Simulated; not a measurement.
# AlH₄ (doublet): the correlation ladder at distance Al1–H5 = 1.965 Å, 6-31G

Aim: climb from Hartree-Fock through coupled cluster and multireference methods for AlH₄ (doublet) at one geometry and basis, and see what each rung misses.

The runs use an electronic-structure code, Gaussian basis; 6-31G, core rule «outside noble gas», up to 5 orbitals frozen.

To be run: UHF; CCSD(T) on ROHF; CCSD(T) on UHF; BCCD(T) on ROHF; CISD; CCSDT(Q) on ROHF; CCSDT(Q) on UHF; CCSDTQ on ROHF; CCSDTQ on UHF; CASSCF and MRCISD+Q, 3 electrons in 3 orbitals; CASSCF and NEVPT2, 3 electrons in 3 orbitals; CASSCF and MRCISD+Q, 7 electrons in 8 orbitals; CASSCF and NEVPT2, 7 electrons in 8 orbitals; Full CI.

32 further runs of the same task are left out: 8 for a known fault of the program, 2 for a mislabelled method, 17 that didn't finish, 5 set aside as unsound or not needed.

**1. What is computed**

The geometry derives from a PBE0/def2-TZVP stationary point (not a proven minimum). One bond is set to the value named and the two fragments are kept rigid.

5 atoms, charge 0, spin multiplicity 2.

Atoms are counted from 1 here; the program's logs count them from 0.

Bond lengths: Al1–H4 1.595 Å, Al1–H5 1.965 Å, H2–H3 0.766 Å. Angles: H4–Al1–H5 120.0°.

In the tables R marks a restricted open-shell determinant and U an unrestricted one; 'valence' is the active space of 7 electrons in 8 orbitals; 'pair' is the active space of 3 electrons in 3 orbitals; energies count from the table's Hartree-Fock row.

**2. UHF**

Input file in.yaml:

```yaml
crystal:
  periodic: [false, false, false]
  atoms:
    - {symbol: Al, position_ang: [-0.065869, 0.010536, -0.132268]}
    - {symbol: H, position_ang: [0.442720, 0.012191, 1.986272]}
    - {symbol: H, position_ang: [-0.323068, 0.001483, 1.956889]}
    - {symbol: H, position_ang: [0.727299, 1.393699, -0.188297]}
    - {symbol: H, position_ang: [0.916308, -1.689417, -0.214196]}
basis:
  gaussian: {orbitals: 6-31G}
magnetization: {spin_polarized: true, initial_magnetization: 1}
hamiltonian: {xc: hf}
output: {orbitals: {seedname: orbitals}}
```

Launch:

```bash
> dft run in.yaml --threads 1 --pin off --events-out ev --progress --plain --max-ram 2393MiB
```

Output:

```text
Functional definition: HF
  name "HF"
  cite "Fock, Z. Phys. 61, 126 (1930) doi:10.1007/BF01340294"
  parent pbe
  exchange = exact_x
  correlation = 0
266 factors; integrals over basis functions are off by at most 1.1e-3 eV
mean field evaluation 1: about -6641.1817 eV, gradient 6.8e0 eV
mean field evaluation 2: about -6641.1830 eV, gradient 6.8e0 eV
mean field evaluation 4: about -6641.9315 eV, gradient 7.0e-1 eV
mean field evaluation 8: about -6641.9510 eV, gradient 9.2e-3 eV
mean field -6641.95102757 eV, -244.0871981872 hartree, gradient 4.5e-5 eV, S^2 0.753218; 0 other end points of the search recorded, 0 dependent functions left out
reference -6641.95102757 eV, -244.0871981872 hartree; 9, 8 occupied and 12, 13 virtual orbitals, 266 factors
Total energy: -6641.95102757 eV, -244.0871981872 hartree
```

Run time: 0.09 s. Hardware: 1 thread of Arm Neoverse V2, shared host.

From the report: ⟨S²⟩ of the determinant 0.753 (pure doublet: 0.75).

**3. CCSD(T) on ROHF**

in.yaml: that of step 2 with these lines changed.

```diff
@@ -10,4 +10,3 @@
   gaussian: {orbitals: 6-31G}
-magnetization: {spin_polarized: true, initial_magnetization: 1}
-hamiltonian: {xc: hf}
-output: {orbitals: {seedname: orbitals}}
+magnetization: {spin_polarized: false, initial_magnetization: 1}
+correlation: {method: ccsd_t, electrons: outside_noble_gas}
```

Launched as before.

Output:

```text
Functional definition: HF
  name "HF"
  cite "Fock, Z. Phys. 61, 126 (1930) doi:10.1007/BF01340294"
  parent pbe
  exchange = exact_x
  correlation = 0
266 factors; integrals over basis functions are off by at most 1.1e-3 eV
mean field evaluation 1: about -6641.1983 eV, gradient 8.7e0 eV
mean field evaluation 2: about -6641.1994 eV, gradient 8.7e0 eV
mean field evaluation 4: about -6641.9308 eV, gradient 4.4e-1 eV
mean field evaluation 8: about -6641.9356 eV, gradient 4.7e-4 eV
mean field evaluation 16: about -6638.5284 eV, gradient 2.0e0 eV
mean field evaluation 32: about -6638.6256 eV, gradient 1.1e0 eV
mean field -6641.93555438 eV, -244.0866295577 hartree, gradient 3.7e-6 eV, S^2 0.750000; 1 other end points of the search recorded, 0 dependent functions left out
determinant -6641.93555438 eV, -244.0866295577 hartree, with singles and doubles -6644.00784098 eV, -244.1627846859 hartree
determinant -6638.57197563 eV, -243.9630203187 hartree, with singles and doubles -6641.03009955 eV, -244.0533547064 hartree
5 core orbitals not correlated: weight in the atoms' cores, before any rotation towards them, 1.000 or more for the frozen orbitals, at most 0.000 for the correlated occupied ones
reference -6641.93555438 eV, -244.0866295577 hartree; 4, 3 occupied and 12, 13 virtual orbitals, 266 factors
second order -1.40008667 eV of doubles, -0.00884185 eV of singles
cycle   1  -2.07236304 eV  change   -7.6e-5 eV  update   3.8e-4
cycle   2  -2.07243684 eV  change   -7.4e-5 eV  update   2.7e-4
cycle   3  -2.07244027 eV  change   -3.4e-6 eV  update   1.1e-4
cycle   4  -2.07241956 eV  change    2.1e-5 eV  update   4.5e-5
cycle   5  -2.07243977 eV  change   -2.0e-5 eV  update   1.3e-5
cycle   6  -2.07244988 eV  change   -1.0e-5 eV  update   5.6e-6
cycle   7  -2.07244874 eV  change    1.1e-6 eV  update   2.5e-6
perturbative correction -0.02353893 eV, -0.0008650396 hartree
Total energy: -6644.03154204 eV, -244.1636556838 hartree
```

Run time: 0.24 s. Hardware: 1 thread of Arm Neoverse V2, shared host.

From the report: correlation -2.0960 eV; T1 0.017; largest double amplitude 0.06.

**4. CCSD(T) on UHF**

in.yaml: that of step 3 with these lines changed.

```diff
@@ -10,3 +10,3 @@
   gaussian: {orbitals: 6-31G}
-magnetization: {spin_polarized: false, initial_magnetization: 1}
+magnetization: {spin_polarized: true, initial_magnetization: 1}
 correlation: {method: ccsd_t, electrons: outside_noble_gas}
```

Launched as before.

Output:

```text
Functional definition: HF
  name "HF"
  cite "Fock, Z. Phys. 61, 126 (1930) doi:10.1007/BF01340294"
  parent pbe
  exchange = exact_x
  correlation = 0
266 factors; integrals over basis functions are off by at most 1.1e-3 eV
mean field evaluation 1: about -6641.1817 eV, gradient 6.8e0 eV
mean field evaluation 2: about -6641.1830 eV, gradient 6.8e0 eV
mean field evaluation 4: about -6641.9315 eV, gradient 7.0e-1 eV
mean field evaluation 8: about -6641.9510 eV, gradient 9.2e-3 eV
mean field evaluation 16: about -6641.9434 eV, gradient 2.6e-1 eV
mean field evaluation 32: about -6638.7989 eV, gradient 3.6e-3 eV
mean field -6641.95102757 eV, -244.0871981872 hartree, gradient 1.8e-6 eV, S^2 0.753218; 1 other end points of the search recorded, 0 dependent functions left out
determinant -6641.95102757 eV, -244.0871981872 hartree, with singles and doubles -6644.00831252 eV, -244.1628020147 hartree
determinant -6638.79888955 eV, -243.9713592513 hartree, with singles and doubles -6640.97550292 eV, -244.0513483173 hartree
5 core orbitals not correlated: weight in the atoms' cores, before any rotation towards them, 1.000 or more for the frozen orbitals, at most 0.000 for the correlated occupied ones
reference -6641.95102757 eV, -244.0871981872 hartree; 4, 3 occupied and 12, 13 virtual orbitals, 266 factors
second order -1.39584654 eV of doubles, -0.00000000 eV of singles
cycle   1  -2.05734994 eV  change   -6.5e-5 eV  update   2.8e-4
cycle   2  -2.05740135 eV  change   -5.1e-5 eV  update   1.9e-4
cycle   3  -2.05740291 eV  change   -1.6e-6 eV  update   7.2e-5
cycle   4  -2.05738839 eV  change    1.5e-5 eV  update   3.2e-5
cycle   5  -2.05740321 eV  change   -1.5e-5 eV  update   1.1e-5
cycle   6  -2.05741038 eV  change   -7.2e-6 eV  update   4.4e-6
perturbative correction -0.02320371 eV, -0.0008527206 hartree
Total energy: -6644.03164166 eV, -244.1636593446 hartree
```

It took 0.24 s on 1 thread of Arm Neoverse V2, shared host.

From the report: ⟨S²⟩ of the determinant 0.753 (pure doublet: 0.75); correlation -2.0806 eV; T1 0.015; largest double amplitude 0.06.

**5. BCCD(T) on ROHF**

in.yaml: that of step 4 with these lines changed.

```diff
@@ -10,3 +10,3 @@
   gaussian: {orbitals: 6-31G}
-magnetization: {spin_polarized: true, initial_magnetization: 1}
-correlation: {method: ccsd_t, electrons: outside_noble_gas}
+magnetization: {spin_polarized: false, initial_magnetization: 1}
+correlation: {method: bccd_t, electrons: outside_noble_gas}
```

Same command.

Output:

```text
Functional definition: HF
  name "HF"
  cite "Fock, Z. Phys. 61, 126 (1930) doi:10.1007/BF01340294"
  parent pbe
  exchange = exact_x
  correlation = 0
266 factors; integrals over basis functions are off by at most 1.1e-3 eV
mean field evaluation 1: about -6641.1983 eV, gradient 8.7e0 eV
mean field evaluation 2: about -6641.1994 eV, gradient 8.7e0 eV
mean field evaluation 4: about -6641.9308 eV, gradient 4.4e-1 eV
mean field evaluation 8: about -6641.9356 eV, gradient 4.7e-4 eV
mean field evaluation 16: about -6638.5284 eV, gradient 2.0e0 eV
mean field evaluation 32: about -6638.6256 eV, gradient 1.1e0 eV
mean field -6641.93555438 eV, -244.0866295577 hartree, gradient 3.7e-6 eV, S^2 0.750000; 1 other end points of the search recorded, 0 dependent functions left out
determinant -6641.93555438 eV, -244.0866295577 hartree, with singles and doubles -6644.00784098 eV, -244.1627846859 hartree
determinant -6638.57197563 eV, -243.9630203187 hartree, with singles and doubles -6641.03009955 eV, -244.0533547064 hartree
5 core orbitals not correlated: weight in the atoms' cores, before any rotation towards them, 1.000 or more for the frozen orbitals, at most 0.000 for the correlated occupied ones
reference -6641.93555438 eV, -244.0866295577 hartree; 4, 3 occupied and 12, 13 virtual orbitals, 266 factors
second order -1.40008667 eV of doubles, -0.00884185 eV of singles
cycle   1  -2.07297794 eV  change   -6.9e-4 eV  update   4.0e-3
cycle   2  -2.07238468 eV  change    5.9e-4 eV  update   9.2e-4
cycle   3  -2.07189007 eV  change    4.9e-4 eV  update   5.1e-4
cycle   4  -2.07175149 eV  change    1.4e-4 eV  update   2.4e-4
cycle   5  -2.07181272 eV  change   -6.1e-5 eV  update   9.4e-5
cycle   6  -2.07186717 eV  change   -5.4e-5 eV  update   3.5e-5
cycle   7  -2.07187890 eV  change   -1.2e-5 eV  update   1.4e-5
cycle   8  -2.07187439 eV  change    4.5e-6 eV  update   6.3e-6
cycle   9  -2.07187086 eV  change    3.5e-6 eV  update   2.5e-6
perturbative correction -0.02418424 eV, -0.0008887544 hartree
Total energy: -6644.03160948 eV, -244.1636581621 hartree
```

Run time: 0.27 s. Hardware: 1 thread of Arm Neoverse V2, shared host.

From the report: correlation -2.0961 eV; largest double amplitude 0.06.

**6. CISD**

in.yaml: that of step 5 with these lines changed.

```diff
@@ -11,2 +11,2 @@
 magnetization: {spin_polarized: false, initial_magnetization: 1}
-correlation: {method: bccd_t, electrons: outside_noble_gas}
+correlation: {active_space: {ras: {orbitals: [3, 1, 12], electrons: 7, max_holes: 2, max_particles: 2}, fixed_orbitals: true}}
```

The command is unchanged.

Output:

```text
Functional definition: HF
  name "HF"
  cite "Fock, Z. Phys. 61, 126 (1930) doi:10.1007/BF01340294"
  parent pbe
  exchange = exact_x
  correlation = 0
266 factors; integrals over basis functions are off by at most 1.1e-3 eV
mean field evaluation 1: about -6641.1983 eV, gradient 8.7e0 eV
mean field evaluation 2: about -6641.1994 eV, gradient 8.7e0 eV
mean field evaluation 4: about -6641.9308 eV, gradient 4.4e-1 eV
mean field evaluation 8: about -6641.9356 eV, gradient 4.7e-4 eV
mean field -6641.93555438 eV, -244.0866295577 hartree, gradient 3.7e-6 eV, S^2 0.750000; 0 other end points of the search recorded, 0 dependent functions left out
reference -6641.93555438 eV, -244.0866295577 hartree; 9, 8 occupied and 12, 13 virtual orbitals, 266 factors
state -6643.93130046 eV, -244.1599718735 hartree
Total energy: -6643.93130046 eV, -244.1599718735 hartree
```

Wall time 0.18 s (1 thread of Arm Neoverse V2, shared host).

From the report: 3,616 determinants.

**7. CCSDT(Q) on ROHF**

in.yaml: that of step 6 with these lines changed.

```diff
@@ -11,2 +11,2 @@
 magnetization: {spin_polarized: false, initial_magnetization: 1}
-correlation: {active_space: {ras: {orbitals: [3, 1, 12], electrons: 7, max_holes: 2, max_particles: 2}, fixed_orbitals: true}}
+correlation: {method: ccsdt_q, electrons: outside_noble_gas}
```

Launched as before.

Output:

```text
Functional definition: HF
  name "HF"
  cite "Fock, Z. Phys. 61, 126 (1930) doi:10.1007/BF01340294"
  parent pbe
  exchange = exact_x
  correlation = 0
466 factors; integrals over basis functions are off by at most 8.5e-8 eV
mean field evaluation 1: about -6641.1981 eV, gradient 8.7e0 eV
mean field evaluation 2: about -6641.1993 eV, gradient 8.7e0 eV
mean field evaluation 4: about -6641.9310 eV, gradient 4.4e-1 eV
mean field evaluation 8: about -6641.9356 eV, gradient 4.8e-4 eV
mean field evaluation 16: about -6638.5284 eV, gradient 2.0e0 eV
mean field evaluation 32: about -6638.6259 eV, gradient 1.1e0 eV
mean field -6641.93562060 eV, -244.0866319915 hartree, gradient 4.5e-6 eV, S^2 0.750000; 1 other end points of the search recorded, 0 dependent functions left out
determinant -6641.93562060 eV, -244.0866319915 hartree, with singles and doubles -6644.00791916 eV, -244.1627875589 hartree
determinant -6638.57204438 eV, -243.9630228452 hartree, with singles and doubles -6641.03017404 eV, -244.0533574440 hartree
5 core orbitals not correlated: weight in the atoms' cores, before any rotation towards them, 1.000 or more for the frozen orbitals, at most 0.000 for the correlated occupied ones
reference -6641.93562060 eV, -244.0866319915 hartree; 4, 3 occupied and 12, 13 virtual orbitals, 466 factors
second order -1.40013491 eV of doubles, -0.00884180 eV of singles
cycle   1  -1.82279446 eV  change   -4.1e-1 eV  update   6.2e-2
cycle   2  -2.09266852 eV  change   -2.7e-1 eV  update   3.0e-2
cycle   3  -2.10548209 eV  change   -1.3e-2 eV  update   8.3e-3
cycle   4  -2.10855759 eV  change   -3.1e-3 eV  update   2.9e-3
cycle   5  -2.10822141 eV  change    3.4e-4 eV  update   1.2e-3
cycle   6  -2.10820393 eV  change    1.7e-5 eV  update   5.6e-4
cycle   7  -2.10852240 eV  change   -3.2e-4 eV  update   2.3e-4
cycle   8  -2.10848865 eV  change    3.4e-5 eV  update   1.2e-4
cycle   9  -2.10840163 eV  change    8.7e-5 eV  update   5.4e-5
cycle  10  -2.10843115 eV  change   -3.0e-5 eV  update   2.1e-5
cycle  11  -2.10843419 eV  change   -3.0e-6 eV  update   9.8e-6
cycle  12  -2.10843572 eV  change   -1.5e-6 eV  update   4.8e-6
cycle  13  -2.10843056 eV  change    5.2e-6 eV  update   2.1e-6
cycle  14  -2.10843072 eV  change   -1.6e-7 eV  update   8.2e-7
cycle  15  -2.10843142 eV  change   -7.0e-7 eV  update   3.7e-7
perturbative correction -0.00051034 eV, -0.0000187545 hartree
Total energy: -6644.04456236 eV, -244.1641341716 hartree
```

Wall time 0.69 s (1 thread of Arm Neoverse V2, shared host).

From the report: correlation -2.1089 eV; T1 0.018; largest double amplitude 0.06.

**8. CCSDT(Q) on UHF**

in.yaml: that of step 7 with these lines changed.

```diff
@@ -10,3 +10,3 @@
   gaussian: {orbitals: 6-31G}
-magnetization: {spin_polarized: false, initial_magnetization: 1}
+magnetization: {spin_polarized: true, initial_magnetization: 1}
 correlation: {method: ccsdt_q, electrons: outside_noble_gas}
```

Launched as before.

Output:

```text
Functional definition: HF
  name "HF"
  cite "Fock, Z. Phys. 61, 126 (1930) doi:10.1007/BF01340294"
  parent pbe
  exchange = exact_x
  correlation = 0
466 factors; integrals over basis functions are off by at most 8.5e-8 eV
mean field evaluation 1: about -6641.1815 eV, gradient 6.8e0 eV
mean field evaluation 2: about -6641.1829 eV, gradient 6.8e0 eV
mean field evaluation 4: about -6641.9316 eV, gradient 7.0e-1 eV
mean field evaluation 8: about -6641.9511 eV, gradient 9.3e-3 eV
mean field evaluation 16: about -6641.9431 eV, gradient 2.6e-1 eV
mean field evaluation 32: about -6638.7990 eV, gradient 1.2e-4 eV
mean field -6641.95109402 eV, -244.0872006290 hartree, gradient 1.9e-6 eV, S^2 0.753218; 1 other end points of the search recorded, 0 dependent functions left out
determinant -6641.95109402 eV, -244.0872006290 hartree, with singles and doubles -6644.00839076 eV, -244.1628048897 hartree
determinant -6638.79897052 eV, -243.9713622270 hartree, with singles and doubles -6640.97554851 eV, -244.0513499928 hartree
5 core orbitals not correlated: weight in the atoms' cores, before any rotation towards them, 1.000 or more for the frozen orbitals, at most 0.000 for the correlated occupied ones
reference -6641.95109402 eV, -244.0872006290 hartree; 4, 3 occupied and 12, 13 virtual orbitals, 466 factors
second order -1.39589430 eV of doubles, -0.00000000 eV of singles
cycle   1  -1.80675534 eV  change   -4.1e-1 eV  update   6.2e-2
cycle   2  -2.07750690 eV  change   -2.7e-1 eV  update   3.1e-2
cycle   3  -2.09034945 eV  change   -1.3e-2 eV  update   8.3e-3
cycle   4  -2.09323374 eV  change   -2.9e-3 eV  update   2.6e-3
cycle   5  -2.09289782 eV  change    3.4e-4 eV  update   1.1e-3
cycle   6  -2.09287791 eV  change    2.0e-5 eV  update   4.5e-4
cycle   7  -2.09314051 eV  change   -2.6e-4 eV  update   1.8e-4
cycle   8  -2.09312335 eV  change    1.7e-5 eV  update   9.0e-5
cycle   9  -2.09305532 eV  change    6.8e-5 eV  update   4.3e-5
cycle  10  -2.09307841 eV  change   -2.3e-5 eV  update   1.8e-5
cycle  11  -2.09308110 eV  change   -2.7e-6 eV  update   8.3e-6
cycle  12  -2.09308226 eV  change   -1.2e-6 eV  update   3.9e-6
cycle  13  -2.09307795 eV  change    4.3e-6 eV  update   1.7e-6
cycle  14  -2.09307797 eV  change   -1.8e-8 eV  update   6.8e-7
perturbative correction -0.00052736 eV, -0.0000193801 hartree
Total energy: -6644.04469934 eV, -244.1641392057 hartree
```

It took 0.66 s on 1 thread of Arm Neoverse V2, shared host.

From the report: ⟨S²⟩ of the determinant 0.753 (pure doublet: 0.75); correlation -2.0936 eV; T1 0.016; largest double amplitude 0.06.

**9. CCSDTQ on ROHF**

in.yaml: that of step 8 with these lines changed.

```diff
@@ -10,3 +10,3 @@
   gaussian: {orbitals: 6-31G}
-magnetization: {spin_polarized: true, initial_magnetization: 1}
-correlation: {method: ccsdt_q, electrons: outside_noble_gas}
+magnetization: {spin_polarized: false, initial_magnetization: 1}
+correlation: {method: ccsdtq, electrons: outside_noble_gas}
```

The command is unchanged.

Output:

```text
Functional definition: HF
  name "HF"
  cite "Fock, Z. Phys. 61, 126 (1930) doi:10.1007/BF01340294"
  parent pbe
  exchange = exact_x
  correlation = 0
466 factors; integrals over basis functions are off by at most 8.5e-8 eV
mean field evaluation 1: about -6641.1981 eV, gradient 8.7e0 eV
mean field evaluation 2: about -6641.1993 eV, gradient 8.7e0 eV
mean field evaluation 4: about -6641.9310 eV, gradient 4.4e-1 eV
mean field evaluation 8: about -6641.9356 eV, gradient 4.8e-4 eV
mean field evaluation 16: about -6638.5284 eV, gradient 2.0e0 eV
mean field evaluation 32: about -6638.6259 eV, gradient 1.1e0 eV
mean field -6641.93562060 eV, -244.0866319915 hartree, gradient 4.5e-6 eV, S^2 0.750000; 1 other end points of the search recorded, 0 dependent functions left out
determinant -6641.93562060 eV, -244.0866319915 hartree, with singles and doubles -6644.00791916 eV, -244.1627875589 hartree
determinant -6638.57204438 eV, -243.9630228452 hartree, with singles and doubles -6641.03017404 eV, -244.0533574440 hartree
5 core orbitals not correlated: weight in the atoms' cores, before any rotation towards them, 1.000 or more for the frozen orbitals, at most 0.000 for the correlated occupied ones
reference -6641.93562060 eV, -244.0866319915 hartree; 4, 3 occupied and 12, 13 virtual orbitals, 466 factors
second order -1.40013491 eV of doubles, -0.00884180 eV of singles
cycle   1  -1.82279446 eV  change   -4.1e-1 eV  update   6.2e-2
cycle   2  -2.09314512 eV  change   -2.7e-1 eV  update   3.0e-2
cycle   3  -2.10537229 eV  change   -1.2e-2 eV  update   8.4e-3
cycle   4  -2.10903390 eV  change   -3.7e-3 eV  update   2.9e-3
cycle   5  -2.10900292 eV  change    3.1e-5 eV  update   1.3e-3
cycle   6  -2.10896676 eV  change    3.6e-5 eV  update   5.7e-4
cycle   7  -2.10925480 eV  change   -2.9e-4 eV  update   2.3e-4
cycle   8  -2.10922295 eV  change    3.2e-5 eV  update   1.2e-4
cycle   9  -2.10912643 eV  change    9.7e-5 eV  update   5.4e-5
cycle  10  -2.10916270 eV  change   -3.6e-5 eV  update   2.2e-5
cycle  11  -2.10916520 eV  change   -2.5e-6 eV  update   1.1e-5
cycle  12  -2.10916774 eV  change   -2.5e-6 eV  update   5.3e-6
cycle  13  -2.10916186 eV  change    5.9e-6 eV  update   2.4e-6
cycle  14  -2.10916174 eV  change    1.2e-7 eV  update   9.7e-7
cycle  15  -2.10916250 eV  change   -7.6e-7 eV  update   4.8e-7
cycle  16  -2.10916275 eV  change   -2.5e-7 eV  update   2.5e-7
Total energy: -6644.04478335 eV, -244.1641422928 hartree
```

It took 7 s on 1 thread of Arm Neoverse V2, shared host.

From the report: correlation -2.1092 eV; T1 0.018; largest double amplitude 0.06.

(Continued in part 2 of 2.)
